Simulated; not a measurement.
Consider the following.

GaSb:
```xyz
2
Lattice="0.0000 3.1069 3.1069 3.1069 0.0000 3.1069 3.1069 3.1069 0.0000" Properties=species:S:1:pos:R:3 pbc="T T T"
Sb     4.6604     4.6604     4.6604
Ga     0.0000     0.0000     0.0000
```

This is the PBE-relaxed structure.

Problem. All from PBE (plane waves, PAW), unless another level is named. Estimate the highest zone-centre frequency.

Solution. 208 cm⁻¹.

Problem. Predict the bulk modulus (Birch–Murnaghan fit).

Solution. 44.6 GPa.

Problem. Give the vibrational entropy at 300 K.

Solution. 39.8 J/(K·mol of atoms).

Space group F-43m (zinc blende). Symmetry was held in the PBE relaxation; phonons on a q-mesh show no instability. The measured gap is 0.84 eV (E0, Γ; static lattice; as given in arXiv:2302.06325), which this level misses. As this level gives no gap, phonon frequencies hold no LO–TO term and depend on the k-mesh and smearing (Fermi–Dirac, 0.1 eV here). Spin–orbit coupling is left out wherever it is not named.

Potentials: the later of the program's two PAW sets.
